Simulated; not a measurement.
Cs:
```
Cs
1.0
   -2.87936     2.87936     2.87936
    2.87936    -2.87936     2.87936
    2.87936     2.87936    -2.87936
Cs
1
Cartesian
  0.00000   0.00000   0.00000
```

Relaxed with LDA. Special points in fractions of this cell's reciprocal vectors: Γ (0.000, 0.000, 0.000); H (0.500, -0.500, 0.500); N (0.000, 0.000, 0.500); P (0.250, 0.250, 0.250).

Task: List the band energies nearest the Fermi level at these points for DFT-LDA with PAW potentials.

Result: In eV from the Fermi level; about four levels below and three above (degenerate sets whole), none deeper than 8.9 eV; points with the same levels are listed once.

```
k  below                     above
-  -----  ------------------------
Γ  -1.88            2.54 2.54 2.54
H      –  0.49 0.49 3.50 3.50 3.50
N  -0.08            1.17 1.57 3.45
P      –            1.06 1.06 1.06
```

Space group Im-3m (bcc (W type)). The cell was relaxed with LDA under the symmetry of its start. The volume lies 13 % below the measured one (static lattice; 0 K; as given in Gábor I. Csonka, John P. Perdew, Adrienn Ruzsinszky et al., Physical Review B (2009), arXiv:0903.4037). Spin–orbit coupling is left out wherever it is not named.

Potentials: the earlier of the program's two PAW sets. The files were generated under PBE; for other functionals the program regenerates the frozen cores, and for LDA and PBEsol the local potential too.
